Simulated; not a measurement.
AlNi$_{3}$ (Cu3Au type, Pm-3m), PBEsol in a plane-wave PAW code, all energies at zero smearing, with the estimated change up to a 700 eV cutoff added, with one set of potentials and settings (totals compare only within such a set). Cell of 4 atoms (1 Al, 3 Ni): -17941.280 eV.

| element | reference phase | E (eV/atom) |
|---|---|---|
| Al | Fm-3m, 1 atoms in the cell | -524.5512 |
| Ni | Fm-3m, 1 atoms in the cell, spin-polarised | -5804.9838 |

Formation energy per atom, worked out: (-17941.280 − 1×(-524.5512) − 3×(-5804.9838))/4 = -0.444 eV/atom (-43 kJ per mol of atoms), at 0 K, without zero-point energy or fitted corrections.

Measured, for comparison: ΔH_f (eV/atom) -0.42 [room temperature; 298 K; as given in Amanda Wang, Ryan Kingsbury, Matthew McDermott et al., Scientific Reports (2021), doi:10.1038/s41598-021-94550-5] against -0.44. The calculation is for a static lattice.

The PBEsol relaxation kept the symmetry of its start. The final state is ferromagnetic, the only order run, not a proven ground state. The references are the lowest solids computed at this level, not always the standard phases.

Potentials: the earlier of the program's two PAW sets. The files were generated under PBE; for other functionals the program regenerates the frozen cores, and for LDA and PBEsol the local potential too.
